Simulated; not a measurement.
Results of r²SCAN (PAW) for chalcopyrite ZnSiP2.

Settings: plane-wave cutoff 560 eV, 10×10×10 k mesh, Fermi–Dirac smearing 0.01 eV, scalar-relativistic PAW data made under PBE.

Cell (relaxed at this level):

```yaml
crystal:
  lattice:
    - [-2.68845, 2.68845, 5.23411]
    - [2.68845, -2.68845, 5.23411]
    - [2.68845, 2.68845, -5.23411]
  atoms:
    - { symbol: Zn, position: [0.00000, 0.00000, 0.00000] }
    - { symbol: Zn, position: [0.75000, 0.25000, 0.50000] }
    - { symbol: Si, position: [0.50000, 0.50000, 0.00000] }
    - { symbol: Si, position: [0.25000, 0.75000, 0.50000] }
    - { symbol: P, position: [0.87500, 0.85819, 0.48319] }
    - { symbol: P, position: [0.14181, 0.62500, 0.01681] }
    - { symbol: P, position: [0.37500, 0.39181, 0.51681] }
    - { symbol: P, position: [0.60819, 0.12500, 0.98319] }
```

Problem. Predict the bulk modulus B0, band gap and pressure derivative B′ of the bulk modulus.

Solution. 
bulk modulus B0: 93.6 GPa
band gap: 1.56 eV (direct)
pressure derivative B′ of the bulk modulus: 4.4

Measured, for comparison: band gap 2.1 eV (temperature not stated, not corrected to a static lattice, single crystal, optical, our sources range from 2.07 to 2.30; as tabulated in Martinez et al. (2015), arXiv:1506.05371). Computed (rounded) less measured: band gap -0.54 eV (-0.51 eV to -0.74 eV over the range).

Note: the bulk modulus comes from volumes at which shape and atoms were relaxed.

Computed values are for the static lattice.

The program is a code for electronic structure.
